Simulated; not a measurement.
# SiH+ (triplet): correlated methods under varied settings

Aim: run SiH+ (triplet) at one geometry under a spread of methods and options, and see what each costs and gives.

The runs use an electronic-structure code, Gaussian basis; the settings change from run to run.

20 further runs of the same task are left out: 3 for a known fault of the program, 6 that didn't finish, 11 set aside as unsound or not needed.

### Step 1. The geometry

The geometry is a PBE0/def2-TZVP stationary point (not a proven minimum) of the parent state, kept for this charge and spin.

2 atoms, charge 1, spin multiplicity 3.

Atoms are counted from 1 here; the program's logs count them from 0.

Bond lengths: Si1–H2 1.500 Å.

### Step 2. MP2 on ROHF/cc-pVDZ

Contents of in.yaml:

```yaml
crystal:
  periodic: [false, false, false]
  atoms:
    - {symbol: Si, position_ang: [0.000000, 0.000000, 0.000000]}
    - {symbol: H, position_ang: [0.000000, 0.000000, 1.499536]}
basis:
  gaussian: {orbitals: cc-pVDZ}
total_charge: 1
magnetization: {spin_polarized: false, initial_magnetization: 2}
correlation: {method: mp2, electrons: valence}
output: {forces: true}
```

Run with:

```sh
$ dft run in.yaml --threads 1 --pin off --events-out ev --progress --plain --max-ram 2393MiB
```

Output:

```text
Functional definition: HF
  name "HF"
  cite "Fock, Z. Phys. 61, 126 (1930) doi:10.1007/BF01340294"
  parent pbe
  exchange = exact_x
  correlation = 0
231 factors; integrals over basis functions are off by at most 8.8e-4 eV
mean field evaluation 1: about -7866.2205 eV, gradient 5.0e0 eV
mean field evaluation 2: about -7866.2219 eV, gradient 5.0e0 eV
mean field evaluation 4: about -7866.6090 eV, gradient 9.7e-1 eV
mean field evaluation 8: about -7866.6468 eV, gradient 3.0e-4 eV
mean field evaluation 16: about -7866.6468 eV, gradient 6.2e-4 eV
mean field -7866.64679145 eV, -289.0939373811 hartree, gradient 5.8e-7 eV, S^2 2.000000; 2 other end points of the search recorded, 0 dependent functions left out
mean field evaluation 32: about -7866.7465 eV, gradient 1.2e-4 eV
5 core orbitals not correlated: weight in the atoms' cores, before any rotation towards them, 1.000 or more for the frozen orbitals, at most 0.000 for the correlated occupied ones
reference -7866.64679145 eV, -289.0939373811 hartree; 3, 1 occupied and 15, 17 virtual orbitals, 231 factors
second order -1.11321073 eV of doubles, -0.04892268 eV of singles
the calculation of the forces begins
Total energy: -7867.80892485 eV, -289.1366449960 hartree
Atom 0 at     0.000000     0.000000     0.000000 Å, force    -0.000000     0.000000    -0.392861 eV/Å
Atom 1 at     0.000000     0.000000     1.499536 Å, force     0.000000    -0.000000     0.392861 eV/Å
Dipole moment:    -0.000000     0.000000     0.010112 e Å
```

Wall time 0.21 s (1 thread of Arm Neoverse V1, shared host).

### Step 3. FCI/def2-SVP

Changes to in.yaml since step 2:

```diff
@@ -6,6 +6,6 @@
 basis:
-  gaussian: {orbitals: cc-pVDZ}
+  gaussian: {orbitals: def2-SVP}
 total_charge: 1
 magnetization: {spin_polarized: false, initial_magnetization: 2}
-correlation: {method: mp2, electrons: valence}
+correlation: {method: fci, electrons: outside_noble_gas}
 output: {forces: true}
```

The command is unchanged.

Output (excerpt; [...] marks lines left out):

```text
Functional definition: HF
  name "HF"
  cite "Fock, Z. Phys. 61, 126 (1930) doi:10.1007/BF01340294"
  parent pbe
[...]
327 factors; integrals over basis functions are off by at most 1.2e-7 eV
[...]
mean field -7864.05751134 eV, -288.9987830923 hartree, gradient 1.5e-6 eV, S^2 2.000000; 2 other end points of the search recorded, 0 dependent functions left out
[...]
5 core orbitals not correlated: weight in the atoms' cores, before any rotation towards them, 1.000 or more for the frozen orbitals, at most 0.000 for the correlated occupied ones
reference -7864.05751134 eV, -288.9987830923 hartree; 3, 1 occupied and 15, 17 virtual orbitals, 327 factors
state -7865.74182038 eV, -289.0606803076 hartree
[...]
Total energy: -7865.74182038 eV, -289.0606803076 hartree
Atom 0 at     0.000000     0.000000     0.000000 Å, force    -0.000000    -0.000000    -0.611944 eV/Å
Atom 1 at     0.000000     0.000000     1.499536 Å, force     0.000000     0.000000     0.611944 eV/Å
Dipole moment:     0.000000    -0.000000     0.034474 e Å
```

Wall time 0.63 s (1 thread of Arm Neoverse V1, shared host).

From the report: 5,840 determinants, symmetry B1.

### Step 4. BCCD on ROHF/def2-SVP

Changes to in.yaml since step 3:

```diff
@@ -9,3 +9,2 @@
 magnetization: {spin_polarized: false, initial_magnetization: 2}
-correlation: {method: fci, electrons: outside_noble_gas}
-output: {forces: true}
+correlation: {method: bccd, electrons: all}
```

Launched as before.

Output (excerpt; [...] marks lines left out):

```text
Functional definition: HF
  name "HF"
  cite "Fock, Z. Phys. 61, 126 (1930) doi:10.1007/BF01340294"
  parent pbe
[...]
219 factors; integrals over basis functions are off by at most 1.3e-3 eV
[...]
mean field -7864.05750549 eV, -288.9987828772 hartree, gradient 1.5e-6 eV, S^2 2.000000; 2 other end points of the search recorded, 0 dependent functions left out
reference -7864.05750549 eV, -288.9987828772 hartree; 8, 6 occupied and 15, 17 virtual orbitals, 219 factors
second order -1.32201862 eV of doubles, -0.04704397 eV of singles
cycle   1  -1.66948868 eV  change   -3.0e-1 eV  update   5.1e-2
[...]
cycle   9  -1.83813733 eV  change   -2.5e-6 eV  update   6.3e-6
Total energy: -7865.89564282 eV, -289.0663331782 hartree
```

Wall time 0.45 s (1 thread of Arm Neoverse V1, shared host).

From the report: correlation -1.8381 eV; largest double amplitude 0.09.

### Step 5. BCCD(T) on UHF/cc-pVDZ

Contents of in.yaml:

```yaml
crystal:
  periodic: [false, false, false]
  atoms:
    - {symbol: Si, position_ang: [0.000000, 0.000000, 0.000000]}
    - {symbol: H, position_ang: [0.000000, 0.000000, 1.499536]}
basis:
  gaussian: {orbitals: cc-pVDZ}
total_charge: 1
magnetization: {spin_polarized: true, initial_magnetization: 2}
correlation: {method: bccd_t, electrons: valence}
scf: {lower_state_search: light}
output: {forces: true}
```

The command is unchanged.

Output (excerpt; [...] marks lines left out):

```text
Functional definition: HF
  name "HF"
  cite "Fock, Z. Phys. 61, 126 (1930) doi:10.1007/BF01340294"
  parent pbe
[...]
231 factors; integrals over basis functions are off by at most 8.8e-4 eV
[...]
mean field -7866.74648315 eV, -289.0976009833 hartree, gradient 8.1e-7 eV, S^2 2.013932; 2 other end points of the search recorded, 0 dependent functions left out
5 core orbitals not correlated: weight in the atoms' cores, before any rotation towards them, 1.000 or more for the frozen orbitals, at most 0.000 for the correlated occupied ones
reference -7866.74648315 eV, -289.0976009833 hartree; 3, 1 occupied and 15, 17 virtual orbitals, 231 factors
second order -1.08701273 eV of doubles, -0.00000000 eV of singles
cycle   1  -1.38595355 eV  change   -3.0e-1 eV  update   5.0e-2
[...]
cycle  11  -1.55195586 eV  change   -7.9e-7 eV  update   6.9e-7
perturbative correction -0.03188781 eV, -0.0011718553 hartree
[...]
Total energy: -7868.33032681 eV, -289.1558061644 hartree
Atom 0 at     0.000000     0.000000     0.000000 Å, force     0.000000    -0.000000    -0.755883 eV/Å
Atom 1 at     0.000000     0.000000     1.499536 Å, force    -0.000000     0.000000     0.755883 eV/Å
Dipole moment:     0.000000     0.000000     0.034184 e Å
```

It took 0.48 s on 1 thread of Arm Neoverse V1, shared host.

From the report: ⟨S²⟩ of the determinant 2.014 (pure triplet: 2.00); correlation -1.5838 eV; largest double amplitude 0.08.

### Step 6. CISD/6-31++G**

Contents of in.yaml:

```yaml
crystal:
  periodic: [false, false, false]
  atoms:
    - {symbol: Si, position_ang: [0.000000, 0.000000, 0.000000]}
    - {symbol: H, position_ang: [0.000000, 0.000000, 1.499536]}
basis:
  gaussian: {orbitals: "6-31++G**"}
total_charge: 1
magnetization: {spin_polarized: false, initial_magnetization: 2}
correlation: {active_space: {ras: {orbitals: [1, 2, 21], electrons: 4, max_holes: 2, max_particles: 2}, fixed_orbitals: true}}
output: {forces: true}
```

Same command.

Output (excerpt; [...] marks lines left out):

```text
Functional definition: HF
  name "HF"
  cite "Fock, Z. Phys. 61, 126 (1930) doi:10.1007/BF01340294"
  parent pbe
[...]
248 factors; integrals over basis functions are off by at most 6.7e-4 eV
[...]
mean field -7866.22357344 eV, -289.0783844060 hartree, gradient 2.3e-6 eV, S^2 2.000000; 2 other end points of the search recorded, 0 dependent functions left out
reference -7866.22357344 eV, -289.0783844060 hartree; 8, 6 occupied and 21, 23 virtual orbitals, 248 factors
state -7867.77134986 eV, -289.1352641405 hartree
[...]
Total energy: -7867.77134986 eV, -289.1352641405 hartree
Atom 0 at     0.000000     0.000000     0.000000 Å, force    -0.000000     0.000000    -0.375989 eV/Å
Atom 1 at     0.000000     0.000000     1.499536 Å, force     0.000000    -0.000000     0.375989 eV/Å
Dipole moment:     0.000000     0.000000     0.025038 e Å
```

Run time: 0.69 s. Hardware: 1 thread of Arm Neoverse V1, shared host.

From the report: 1,670 determinants.

### Step 7. BCCD(T) on UHF/cc-pVTZ

Contents of in.yaml:

```yaml
crystal:
  periodic: [false, false, false]
  atoms:
    - {symbol: Si, position_ang: [0.000000, 0.000000, 0.000000]}
    - {symbol: H, position_ang: [0.000000, 0.000000, 1.499536]}
basis:
  gaussian: {orbitals: cc-pVTZ, point_charges: [{charge: -0.50, position_ang: [4.585, -0.126, 0.313]}]}
total_charge: 1
magnetization: {spin_polarized: true, initial_magnetization: 2}
correlation: {method: bccd_t, electrons: outside_noble_gas, diis_vectors: 1}
```

The command is unchanged.

Output (excerpt; [...] marks lines left out):

```text
Functional definition: HF
  name "HF"
  cite "Fock, Z. Phys. 61, 126 (1930) doi:10.1007/BF01340294"
  parent pbe
[...]
280 factors; integrals over basis functions are off by at most 9.1e-4 eV
[...]
mean field -7868.61121896 eV, -289.1661287606 hartree, gradient 5.1e-7 eV, S^2 2.014773; 7 other end points of the search recorded, 0 dependent functions left out
determinant -7868.61121896 eV, -289.1661287606 hartree, with singles and doubles -7870.43799974 eV, -289.2332617160 hartree
determinant -7868.52058698 eV, -289.1627980968 hartree, with singles and doubles -7870.35123268 eV, -289.2300730855 hartree
determinant -7868.61121896 eV, -289.1661287606 hartree, with singles and doubles -7870.39960945 eV, -289.2318508989 hartree
determinant -7868.52058698 eV, -289.1627980968 hartree, with singles and doubles -7870.31263478 eV, -289.2286546386 hartree
5 core orbitals not correlated: weight in the atoms' cores, before any rotation towards them, 1.000 or more for the frozen orbitals, at most 0.000 for the correlated occupied ones
reference -7868.61121896 eV, -289.1661287606 hartree; 3, 1 occupied and 40, 42 virtual orbitals, 280 factors
second order -1.32904130 eV of doubles, -0.00000000 eV of singles
cycle   1  -1.78787989 eV  change    5.1e-4 eV  update   4.9e-3
[...]
cycle  10  -1.78611025 eV  change    9.3e-7 eV  update   1.9e-6
perturbative correction -0.05022111 eV, -0.0018455916 hartree
Total energy: -7870.44755032 eV, -289.2336126932 hartree
```

It took 1.6 s on 1 thread of Arm Neoverse V1, shared host.

From the report: ⟨S²⟩ of the determinant 2.015 (pure triplet: 2.00); correlation -1.8363 eV; largest double amplitude 0.08.

### Step 8. The runs in one table

| level | correlated | functions | energy (eV) | time |
| --- | --- | --- | --- | --- |
| MP2 on ROHF/cc-pVDZ | valence | 23 | -7867.8089 | 0.21 s |
| FCI/def2-SVP | outside noble gas | 23 | -7865.7418 | 0.63 s |
| BCCD on ROHF/def2-SVP | all | 23 | -7865.8956 | 0.45 s |
| BCCD(T) on UHF/cc-pVDZ | valence | 23 | -7868.3303 | 0.48 s |
| CISD/6-31++G** | valence | 29 | -7867.7713 | 0.69 s |
| BCCD(T) on UHF/cc-pVTZ (beside a point charge) | outside noble gas | 48 | -7870.4476 | 1.6 s |

### Step 9. Results

| quantity | value |
| --- | --- |
| runs | 6 |
| quickest | MP2 on ROHF/cc-pVDZ, 0.21 s |
| slowest | BCCD(T) on UHF/cc-pVTZ (beside a point charge), 1.6 s |

In words: Total energies in different bases, with other cores or another treatment of relativity can't be set against each other. BCCD(T) on UHF/cc-pVTZ (beside a point charge) took 8 times as long as MP2 on ROHF/cc-pVDZ; the jobs differ in more than the method.
